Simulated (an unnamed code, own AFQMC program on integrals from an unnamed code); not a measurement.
# MgS2 (singlet): AFQMC on the coupled-cluster ladder at distance Mg1–S2 = 2.749 Å, cc-pVDZ

How near does AFQMC come to the top of the ladder for MgS2 (singlet)?

Computed with the unnamed code, Gaussian basis, and an in-house AFQMC program on its integrals; all values are calculated. Level: cc-pVDZ, frozen cores.

Plan: PBE (unrestricted); r2SCAN (unrestricted); PBE0 (unrestricted); B3LYP (unrestricted); wB97M-V (unrestricted); B2PLYP (unrestricted); CCSD(T) on RHF; CCSDT(Q) on RHF; Phaseless AFQMC, CISD trial on RHF; Phaseless AFQMC, single-determinant trial on RHF; Free-projection AFQMC, CISD trial on RHF; Phaseless AFQMC, CISD trial on RHF; UHF; CCSD(T) on UHF; CCSDT(Q) on UHF; Phaseless AFQMC, CISD trial on UHF; Phaseless AFQMC, single-determinant trial on UHF; Free-projection AFQMC, CISD trial on UHF.

9 further runs of the same task are left out: 1 for a known fault of the program, 8 that didn't finish. Runs told in other sessions of the task aren't counted.

## 1. What is computed

The geometry derives from a PBE0/def2-TZVP stationary point (not a proven minimum). One bond is set to the value named and the two fragments are kept rigid.

3 atoms, charge 0, spin multiplicity 1.

Atoms are counted from 1 here; the program's logs count them from 0.

Bond lengths: Mg1–S2 2.749 Å, Mg1–S3 2.272 Å. Angles: S2–Mg1–S3 180.0°.

## 2. PBE (unrestricted)

in.yaml

```yaml
crystal:
  periodic: [false, false, false]
  atoms:
    - {symbol: Mg, position_ang: [0.000000, 0.000000, 0.158836]}
    - {symbol: S, position_ang: [0.000000, 0.000000, -2.590164]}
    - {symbol: S, position_ang: [0.000000, 0.000000, 2.431329]}
basis:
  gaussian: {orbitals: cc-pVDZ}
magnetization: {spin_polarized: true, initial_magnetization: 0}
hamiltonian: {xc: {name: PBE}}
output: {orbitals: {seedname: orbitals}}
```

Launch:

```bash
$ dft run in.yaml --threads 1 --pin off --events-out ev --progress --plain --max-ram 1382MiB
```

Output:

```text
Functional definition: PBE
  name "PBE"
  cite "Perdew, Burke & Ernzerhof, Phys. Rev. Lett. 77, 3865 (1996) doi:10.1103/PhysRevLett.77.3865"
  parent pbe
  parameter kappa = 0.804
  parameter beta = 0.06672455060314922
  exchange = pbe_x(kappa = kappa, mu = beta*pi^2/3)
  correlation = pbe_c(beta = beta)
548 factors; integrals over basis functions are off by at most 6.6e-4 eV
mean field evaluation 1: about -27091.5951 eV, gradient 2.6e1 eV
mean field evaluation 2: about -26960.0310 eV, gradient 8.5e1 eV
mean field evaluation 4: about -27097.5929 eV, gradient 1.8e1 eV
mean field evaluation 8: about -27097.5901 eV, gradient 1.8e1 eV
mean field evaluation 16: about -27101.0341 eV, gradient 1.0e-5 eV
mean field evaluation 32: about -27101.8389 eV, gradient 1.5e-1 eV
mean field evaluation 64: about -27101.8289 eV, gradient 2.3e-1 eV
mean field evaluation 96: about -27097.0857 eV, gradient 1.7e1 eV
mean field evaluation 128: about -27101.7779 eV, gradient 1.3e-2 eV
mean field evaluation 160: about -27101.5877 eV, gradient 4.2e0 eV
mean field evaluation 192: about -27101.7779 eV, gradient 9.7e-6 eV
mean field evaluation 224: about -27100.2840 eV, gradient 6.1e0 eV
mean field evaluation 256: about -27098.1262 eV, gradient 9.8e0 eV
mean field evaluation 288: about -27101.7759 eV, gradient 2.4e-1 eV
mean field -27101.84052851 eV, -995.9742691356 hartree, gradient 7.7e-6 eV, S^2 1.006431; 17 other end points of the search recorded, 0 dependent functions left out
reference -27101.84056915 eV, -995.9742706288 hartree; 22, 22 occupied and 32, 32 virtual orbitals, 548 factors
Total energy: -27101.84056915 eV, -995.9742706288 hartree
```

It took 48 s on 1 thread of Arm Neoverse N1, shared host.

From the report: ⟨S²⟩ of the determinant 1.006 (pure singlet: 0.00). The determinant of PBE (⟨S²⟩ 1.01) is far from a pure spin state, so its energy mixes those of several spin states; that is harmless only where they are near-degenerate.

## 3. r2SCAN (unrestricted)

in.yaml, as its differences from that of step 2:

```diff
@@ -9,3 +9,2 @@
 magnetization: {spin_polarized: true, initial_magnetization: 0}
-hamiltonian: {xc: {name: PBE}}
-output: {orbitals: {seedname: orbitals}}
+hamiltonian: {xc: {name: r2SCAN}}
```

Same command.

Output, shortened:

```text
Functional definition: r2SCAN
  name "r2SCAN"
  cite "Furness, Kaplan, Ning, Perdew & Sun, J. Phys. Chem. Lett. 11, 8208 (2020) doi:10.1021/acs.jpclett.0c02405"
  cite "Furness, Kaplan, Ning, Perdew & Sun, J. Phys. Chem. Lett. 11, 9248 (2020) doi:10.1021/acs.jpclett.0c03077"
  parent r2scan
[...]
548 factors; integrals over basis functions are off by at most 6.6e-4 eV
[...]
mean field -27112.44834909 eV, -996.3640993514 hartree, gradient 1.4e-6 eV, S^2 1.012374; 17 other end points of the search recorded, 0 dependent functions left out
reference -27112.44836901 eV, -996.3641000835 hartree; 22, 22 occupied and 32, 32 virtual orbitals, 548 factors
Total energy: -27112.44836901 eV, -996.3641000835 hartree
```

Run time: 2.4 min. Hardware: 1 thread of Arm Neoverse N1, shared host.

From the report: ⟨S²⟩ of the determinant 1.012 (pure singlet: 0.00). The determinant of r2SCAN (⟨S²⟩ 1.01) is far from a pure spin state, so its energy mixes those of several spin states; that is harmless only where they are near-degenerate.

## 4. PBE0 (unrestricted)

in.yaml, as its differences from that of step 3:

```diff
@@ -9,2 +9,3 @@
 magnetization: {spin_polarized: true, initial_magnetization: 0}
-hamiltonian: {xc: {name: r2SCAN}}
+hamiltonian: {xc: {name: PBE0}}
+output: {orbitals: {seedname: orbitals}}
```

Launched as before.

Output, shortened:

```text
Functional definition: PBE0
  name "PBE0"
  cite "Adamo & Barone, J. Chem. Phys. 110, 6158 (1999) doi:10.1063/1.478522"
  cite "Perdew, Burke & Ernzerhof, Phys. Rev. Lett. 77, 3865 (1996) doi:10.1103/PhysRevLett.77.3865"
  parent pbe
[...]
548 factors; integrals over basis functions are off by at most 6.6e-4 eV
[...]
mean field -27104.18201639 eV, -996.0603172280 hartree, gradient 3.0e-6 eV, S^2 1.009706; 14 other end points of the search recorded, 0 dependent functions left out
reference -27104.18204680 eV, -996.0603183455 hartree; 22, 22 occupied and 32, 32 virtual orbitals, 548 factors
Total energy: -27104.18204680 eV, -996.0603183455 hartree
```

Wall time 48 s (1 thread of Arm Neoverse N1, shared host).

From the report: ⟨S²⟩ of the determinant 1.010 (pure singlet: 0.00). The determinant of PBE0 (⟨S²⟩ 1.01) is far from a pure spin state, so its energy mixes those of several spin states; that is harmless only where they are near-degenerate.

## 5. B3LYP (unrestricted)

in.yaml, as its differences from that of step 4:

```diff
@@ -9,3 +9,2 @@
 magnetization: {spin_polarized: true, initial_magnetization: 0}
-hamiltonian: {xc: {name: PBE0}}
-output: {orbitals: {seedname: orbitals}}
+hamiltonian: {xc: {name: B3LYP}}
```

The command is unchanged.

Output, shortened:

```text
Functional definition: B3LYP
  name "B3LYP"
  cite "Stephens, Devlin, Chabalowski & Frisch, J. Phys. Chem. 98, 11623 (1994) doi:10.1021/j100096a001"
  cite "Becke, Phys. Rev. A 38, 3098 (1988) doi:10.1103/PhysRevA.38.3098"
  cite "Lee, Yang & Parr, Phys. Rev. B 37, 785 (1988) doi:10.1103/PhysRevB.37.785"
  cite "Vosko, Wilk & Nusair, Can. J. Phys. 58, 1200 (1980) doi:10.1139/p80-159"
[...]
548 factors; integrals over basis functions are off by at most 6.6e-4 eV
[...]
mean field -27116.11936510 eV, -996.4990067014 hartree, gradient 9.8e-6 eV, S^2 1.007859; 17 other end points of the search recorded, 0 dependent functions left out
reference -27116.11959444 eV, -996.4990151295 hartree; 22, 22 occupied and 32, 32 virtual orbitals, 548 factors
Total energy: -27116.11959444 eV, -996.4990151295 hartree
```

It took 48 s on 1 thread of Arm Neoverse N1, shared host.

From the report: ⟨S²⟩ of the determinant 1.008 (pure singlet: 0.00). The determinant of B3LYP (⟨S²⟩ 1.01) is far from a pure spin state, so its energy mixes those of several spin states; that is harmless only where they are near-degenerate.

## 6. wB97M-V (unrestricted)

in.yaml, as its differences from that of step 5:

```diff
@@ -9,2 +9,3 @@
 magnetization: {spin_polarized: true, initial_magnetization: 0}
-hamiltonian: {xc: {name: B3LYP}}
+hamiltonian: {xc: {name: wB97M-V}}
+output: {orbitals: {seedname: orbitals}}
```

The command is unchanged.

Output, shortened:

```text
Functional definition: wB97M-V
  name "wB97M-V"
  cite "Mardirossian & Head-Gordon, J. Chem. Phys. 144, 214110 (2016) doi:10.1063/1.4952647"
  cite "Becke, J. Chem. Phys. 107, 8554 (1997) doi:10.1063/1.475007"
  cite "Vydrov & Van Voorhis, J. Chem. Phys. 133, 244103 (2010) doi:10.1063/1.3521275"
  # Of w^i u^j: cxij and so on, Table III.
[...]
  gx(w, u) = 1 - cx + cx01*u + cx10*w
  gss(w, u) = css00 + css04*u^4 + css10*w + css20*w^2 + css43*w^4*u^3
  gos(w, u) = cos00 + cos10*w + (cos20 + cos21*u)*w^2 + (cos60 + cos61*u)*w^6
[...]
      + integral(e_c_pw_mod_opposite_spin*gos(b97_w_opposite, b97_u_opposite)) + vv10(b, c)
548 factors; integrals over basis functions are off by at most 6.6e-4 eV
167 factors; integrals over basis functions are off by at most 6.5e-5 eV
[...]
mean field -27113.20167696 eV, -996.3917836400 hartree, gradient 2.9e-6 eV, S^2 1.005836; 10 other end points of the search recorded, 0 dependent functions left out
reference -27113.20172460 eV, -996.3917853909 hartree; 22, 22 occupied and 32, 32 virtual orbitals, 548 factors
Total energy: -27113.20172460 eV, -996.3917853909 hartree
```

Run time: 3.3 min. Hardware: 1 thread of Arm Neoverse N1, shared host; peak memory 0.28 GiB.

From the report: ⟨S²⟩ of the determinant 1.006 (pure singlet: 0.00). The determinant of wB97M-V (⟨S²⟩ 1.01) is far from a pure spin state, so its energy mixes those of several spin states; that is harmless only where they are near-degenerate.

## 7. B2PLYP (unrestricted)

in.yaml, as its differences from that of step 6:

```diff
@@ -9,3 +9,3 @@
 magnetization: {spin_polarized: true, initial_magnetization: 0}
-hamiltonian: {xc: {name: wB97M-V}}
-output: {orbitals: {seedname: orbitals}}
+hamiltonian: {xc: {name: B2PLYP}}
+correlation: {electrons: outside_noble_gas}
```

The command is unchanged.

Output, shortened:

```text
Functional definition: B2PLYP
  name "B2PLYP"
  cite "Grimme, J. Chem. Phys. 124, 034108 (2006) doi:10.1063/1.2148954"
  cite "Becke, Phys. Rev. A 38, 3098 (1988) doi:10.1103/PhysRevA.38.3098"
  cite "Lee, Yang & Parr, Phys. Rev. B 37, 785 (1988) doi:10.1103/PhysRevB.37.785"
[...]
548 factors; integrals over basis functions are off by at most 6.6e-4 eV
[...]
mean field -27101.95184909 eV, -995.9783600912 hartree, gradient 5.9e-8 eV, S^2 1.012486; 11 other end points of the search recorded, 0 dependent functions left out
15 core orbitals not correlated: weight in the atoms' cores, before any rotation towards them, 1.000 or more for the frozen orbitals, at most 0.000 for the correlated occupied ones
reference -27101.95199289 eV, -995.9783653760 hartree; 7, 7 occupied and 32, 32 virtual orbitals, 548 factors
second order -7.81073367 eV of doubles, -0.00000000 eV of singles
Total energy: -27104.06089099 eV, -996.0558659514 hartree
```

Run time: 53 s. Hardware: 1 thread of Arm Neoverse N1, shared host.

From the report: ⟨S²⟩ of the determinant 1.012 (pure singlet: 0.00). The determinant of B2PLYP (⟨S²⟩ 1.01) is far from a pure spin state, so its energy mixes those of several spin states; that is harmless only where they are near-degenerate.

## 8. CCSD(T) on RHF

in.yaml, as its differences from that of step 7:

```diff
@@ -8,4 +8,3 @@
   gaussian: {orbitals: cc-pVDZ}
-magnetization: {spin_polarized: true, initial_magnetization: 0}
-hamiltonian: {xc: {name: B2PLYP}}
-correlation: {electrons: outside_noble_gas}
+magnetization: {spin_polarized: false}
+correlation: {method: ccsd_t, electrons: outside_noble_gas, hamiltonian_folder: ham}
```

The command is unchanged.

Output, shortened:

```text
Functional definition: HF
  name "HF"
  cite "Fock, Z. Phys. 61, 126 (1930) doi:10.1007/BF01340294"
  parent pbe
[...]
548 factors; integrals over basis functions are off by at most 6.6e-4 eV
[...]
mean field -27063.22098111 eV, -994.5550269459 hartree, gradient 4.8e-6 eV, S^2 0.000000; 17 other end points of the search recorded, 0 dependent functions left out; unrestricted orbitals would lower it
[...]
determinant -27063.22098111 eV, -994.5550269459 hartree, with singles and doubles -27072.77693025 eV, -994.9062015995 hartree
determinant -27062.74777975 eV, -994.5376371167 hartree, with singles and doubles -27072.17987566 eV, -994.8842602479 hartree
determinant -27062.34969964 eV, -994.5230079422 hartree, with singles and doubles -27071.42371747 eV, -994.8564719470 hartree
unrestricted determinant -27067.37509440 eV, -994.7076877934 hartree, S^2 1.0234
15 core orbitals not correlated: weight in the atoms' cores, before any rotation towards them, 1.000 or more for the frozen orbitals, at most 0.000 for the correlated occupied ones
reference -27063.22098111 eV, -994.5550269459 hartree; 7, 7 occupied and 32, 32 virtual orbitals, 548 factors
second order -9.42399328 eV of doubles, -0.00000000 eV of singles
cycle   1  -8.28562357 eV  change    -1.7e0 eV  update   1.7e-1
[...]
cycle  24  -10.27656654 eV  change    1.4e-7 eV  update   2.7e-6
perturbative correction -2.57877907 eV, -0.0947683830 hartree
WARN: the results are in doubt because among natural orbitals full CI differs from the method by +1.031 eV
Total energy: -27076.07632673 eV, -995.0274521835 hartree
In doubt: among natural orbitals full CI differs from the method by +1.031 eV
```

Run time: 18 s. Hardware: 1 thread of Arm Neoverse N1, shared host.

From the report: correlation -12.8553 eV; T1 0.123; largest double amplitude 0.82. The program marks this result as in doubt; its last lines say why.

This run also writes the integrals to the folder ham.

## 9. CCSDT(Q) on RHF

in.yaml, as its differences from that of step 8:

```diff
@@ -9,2 +9,2 @@
 magnetization: {spin_polarized: false}
-correlation: {method: ccsd_t, electrons: outside_noble_gas, hamiltonian_folder: ham}
+correlation: {method: ccsdt_q, electrons: outside_noble_gas}
```

The command is unchanged.

Output, shortened:

```text
Functional definition: HF
  name "HF"
  cite "Fock, Z. Phys. 61, 126 (1930) doi:10.1007/BF01340294"
  parent pbe
[...]
1013 factors; integrals over basis functions are off by at most 2.4e-7 eV
[...]
mean field -27063.22105411 eV, -994.5550296283 hartree, gradient 4.8e-6 eV, S^2 0.000000; 17 other end points of the search recorded, 0 dependent functions left out; unrestricted orbitals would lower it
[...]
determinant -27063.22105411 eV, -994.5550296283 hartree, with singles and doubles -27072.77701778 eV, -994.9062048159 hartree
determinant -27062.74785769 eV, -994.5376399808 hartree, with singles and doubles -27072.17996158 eV, -994.8842634054 hartree
determinant -27062.34976827 eV, -994.5230104646 hartree, with singles and doubles -27071.42381907 eV, -994.8564756807 hartree
unrestricted determinant -27067.37515968 eV, -994.7076901926 hartree, S^2 1.0234
15 core orbitals not correlated: weight in the atoms' cores, before any rotation towards them, 1.000 or more for the frozen orbitals, at most 0.000 for the correlated occupied ones
reference -27063.22105411 eV, -994.5550296283 hartree; 7, 7 occupied and 32, 32 virtual orbitals, 1013 factors
second order -9.42402605 eV of doubles, -0.00000000 eV of singles
cycle   1  -8.28564335 eV  change    -1.7e0 eV  update   1.8e-1
[...]
cycle  43  -11.44306943 eV  change    2.3e-7 eV  update   1.4e-7
perturbative correction -0.27939567 eV, -0.0102676015 hartree
WARN: the results are in doubt because among natural orbitals full CI differs from the method by +0.106 eV
Total energy: -27074.94351921 eV, -994.9858222751 hartree
In doubt: among natural orbitals full CI differs from the method by +0.106 eV
```

Run time: 69 s. Hardware: 1 thread of Arm Neoverse N1, shared host; peak memory 0.4 GiB.

From the report: correlation -11.7225 eV; T1 0.136; largest double amplitude 1.14. The program marks this result as in doubt; its last lines say why.

## 10. Phaseless AFQMC, CISD trial on RHF

It reads the integrals that the CCSD(T) run on this determinant wrote.

Launch:

```bash
$ afqmc ham --method phaseless --trial cisd --walkers 60 --populations 1 --least-time 40 --time-step 0.005 --steps-per-block 50 --equilibration-blocks 28 --max-blocks 300 --target-error 0.00045 --factor-cut 1e-05 --seed 4547 --release-times 0.24,0.51,0.99,1.62,2.4 --release-step 0.03 --release-every 4 --taylor-order 6
```

Output:

```text
orbitals 39  electrons 7 7  factors 281 of 548
reference energy -994.55502695 Eh
CCSD correlation -0.37765607 Eh in 19 cycles, weight of the determinant in the CISD state 0.4776
energy of the start -994.932683 Eh
 block  time / (1/Eh)  mean weight  energy / Eh
     1     0.250  0.9999  -994.922572
     2     0.500  0.9979  -994.921356
     3     0.750  1.0006  -994.925553
     4     1.000  0.9984  -994.935325
     5     1.250  1.0021  -994.931008
     6     1.500  1.0019  -994.942755
     7     1.750  0.9989  -994.951563
     8     2.000  0.9995  -994.935980
     9     2.250  0.9993  -994.943277
    10     2.500  1.0006  -994.949946
    17     4.250  1.0004  -994.944621
    25     6.250  1.0011  -994.960746
    33     8.250  0.9998  -994.954102
    41    10.250  0.9987  -994.954456
    49    12.250  1.0027  -995.000775
    57    14.250  0.9972  -994.962938
    65    16.250  0.9985  -994.955842
    73    18.250  1.0004  -994.972247
    81    20.250  0.9981  -994.961722
    89    22.250  0.9997  -994.999321
    97    24.250  0.9980  -994.958648
   105    26.250  1.0009  -994.956365
   113    28.250  0.9980  -994.963360
   121    30.250  0.9999  -994.959514
   129    32.250  1.0013  -994.944681
   137    34.250  0.9977  -994.941647
   145    36.250  1.0023  -994.945474
   153    38.250  1.0024  -994.947713
   161    40.250  0.9986  -994.951965
   169    42.250  1.0017  -994.997579
   177    44.250  1.0029  -994.975642
   185    46.250  1.0008  -994.966039
   193    48.250  1.0030  -994.959466
   201    50.250  1.0004  -994.948886
   209    52.250  0.9988  -994.990970
   217    54.250  1.0004  -994.958946
   225    56.250  1.0004  -994.970489
   233    58.250  1.0005  -994.948139
   241    60.250  0.9969  -994.998281
   249    62.250  1.0003  -994.960871
   257    64.250  0.9989  -994.968842
   265    66.250  1.0004  -994.962944
   273    68.250  1.0002  -994.951469
   281    70.250  0.9989  -994.947062
   289    72.250  0.9999  -994.967683
   297    74.250  0.9976  -994.961348
   305    76.250  1.0029  -994.984219
   313    78.250  1.0005  -994.968733
   321    80.250  0.9998  -994.961686
blocks merged  error / Eh  count
     1  0.000915  300
     2  0.001087  150
     4  0.001278  75
     8  0.001399  37
    16  0.001369  18
    32  0.001084  9
released: time / (1/Eh)  energy / Eh  error  mean overlap
  0.24  -994.964230  0.001973  0.9992
  0.51  -994.964446  0.002236  0.9928
  0.99  -994.967323  0.002275  0.9974
  1.62  -994.973045  0.003219  0.9579
  2.40  -994.957825  0.003456  1.0031
energy -994.961272 +/- 0.001399 Eh
```

Energy -27074.2755 ± 0.0381 eV. The run doesn't count as converged. Caveats: constraint bias not in the error; error above the target; large difference.

## 11. Phaseless AFQMC, single-determinant trial on RHF

It reads the integrals that the CCSD(T) run on this determinant wrote.

Launch:

```bash
$ afqmc ham --method phaseless --trial hf --walkers 120 --populations 1 --least-time 40 --time-step 0.005 --steps-per-block 20 --equilibration-blocks 112 --max-blocks 600 --target-error 0.00135 --factor-cut 1e-05 --seed 1876 --taylor-order 6
```

Output:

```text
orbitals 39  electrons 7 7  factors 281 of 548
reference energy -994.55502695 Eh
CCSD correlation -0.37765607 Eh in 19 cycles, weight of the determinant in the CISD state 0.4776
energy of the start -994.555027 Eh
 block  time / (1/Eh)  mean weight  energy / Eh
     1     0.100  1.0027  -994.606714
     2     0.200  1.0023  -994.651106
     3     0.300  1.0019  -994.687060
     4     0.400  1.0023  -994.715486
     5     0.500  1.0016  -994.737773
     6     0.600  1.0006  -994.748040
     7     0.700  1.0016  -994.779426
     8     0.800  1.0012  -994.796521
     9     0.900  1.0015  -994.808897
    10     1.000  1.0010  -994.821481
    18     1.800  1.0005  -994.926329
    35     3.500  0.9996  -994.885559
    52     5.200  1.0001  -994.949419
    69     6.900  1.0007  -994.968342
    86     8.600  1.0003  -994.960273
   103    10.300  1.0004  -994.951414
   120    12.000  1.0017  -994.932589
   137    13.700  1.0030  -994.931580
   154    15.400  1.0022  -994.879628
   171    17.100  0.9993  -994.905670
   188    18.800  0.9977  -994.911863
   205    20.500  1.0001  -994.926772
   222    22.200  1.0007  -994.932415
   239    23.900  0.9991  -994.896718
   256    25.600  0.9999  -994.995566
   273    27.300  0.9993  -994.962014
   290    29.000  0.9997  -994.946372
   307    30.700  0.9989  -994.918976
   324    32.400  1.0013  -994.887805
   341    34.100  1.0012  -994.944625
   358    35.800  1.0013  -994.963870
   375    37.500  1.0001  -994.911535
   392    39.200  0.9981  -994.881510
   409    40.900  0.9988  -994.911097
   426    42.600  1.0016  -994.918108
   443    44.300  1.0016  -994.929634
   460    46.000  0.9994  -994.910641
   477    47.700  1.0000  -994.941527
   494    49.400  0.9963  -994.870095
   511    51.100  0.9984  -994.935359
   528    52.800  1.0000  -994.889906
   545    54.500  1.0008  -994.924326
   562    56.200  1.0011  -994.893649
   579    57.900  1.0015  -994.921239
   596    59.600  1.0007  -994.959478
   613    61.300  1.0014  -994.911373
   630    63.000  1.0014  -994.941726
   647    64.700  0.9973  -994.909390
   664    66.400  0.9979  -994.872310
   681    68.100  1.0023  -994.947786
   698    69.800  0.9983  -994.946845
blocks merged  error / Eh  count
     1  0.001637  600
     2  0.002127  300
     4  0.002707  150
     8  0.003198  75
    16  0.003697  37
    32  0.003714  18
    64  0.004455  9
energy -994.923785 +/- 0.003714 Eh
```

Energy -27073.2554 ± 0.1010 eV. Caveats: constraint bias not in the error; error above the target; large difference.

(Part 1 of 2 ends here.)
